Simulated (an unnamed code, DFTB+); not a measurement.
# Loss of C2H6: C3H6O2 → CO2 + C2H6

Species: C3H6O2 (methyl acetate) `COC(C)=O`, singlet; CO2 (carbon dioxide) `O=C=O`, singlet; C2H6 (ethane) `CC`, singlet. 

Shapes, held fixed at every level: PBE0-D4/def2-TZVP. Flexible molecules stand in one conformer, not always the lowest. Programs: unnamed code, DFTB+ 25.1. The zero-point and thermal change to 298 K, harmonic and unscaled (PBE0-D4/def2-TZVP), is -6.4 kJ/mol.

**The experiment to reproduce.** Tabulated heats of formation (Active Thermochemical Tables, CRC Handbook of Chemistry and Physics): C3H6O2 -413.3 (CRC); CO2 -393.5 (ATcT); C2H6 -83.8 (ATcT) kJ/mol, which give ΔH(298 K) = -64.0 kJ/mol.

```csv
level,kind,ΔH (kJ/mol),computed − measured,core time (all species)
DFTB1,semi-empirical,-97.7,-33.8,–
HF/def2-TZVPP,Hartree–Fock,-86.0,-22.1,–
PBE-D4/def2-TZVPP,GGA,-70.2,-6.2,13 s
B3LYP-D4/def2-TZVPP,global hybrid,-72.5,-8.5,20 s
BHLYP-D4/def2-TZVPP,global hybrid,-59.9,+4.0,14 s
wB97X-V/def2-TZVPP,range-separated hybrid,-58.9,+5.1,37 s
MP2/def2-TZVPP,perturbation theory,-83.4,-19.4,–
CCSD(T)/CBS estimate,coupled cluster or CI,-65.8,-1.8,23 min
```

Nearest: CCSD(T)/CBS estimate (-1.8); farthest: DFTB1 (-33.8). 5 of 8 levels lie within 10 kJ/mol. The CBS estimate extrapolates MP2 from def2-TZVPP and def2-QZVPP and adds CCSD(T) − MP2 in the triple-zeta set, cores frozen. Core time is wall time times threads, on shared x86 and Arm servers, and rough.

21 of the runs behind this: inputs of 3 to 11 atoms, on 1 to 4 threads of various AMD EPYC, Arm Neoverse and Intel Xeon processors (where recorded). Some hosts were shared, and the unnamed code was a development build.
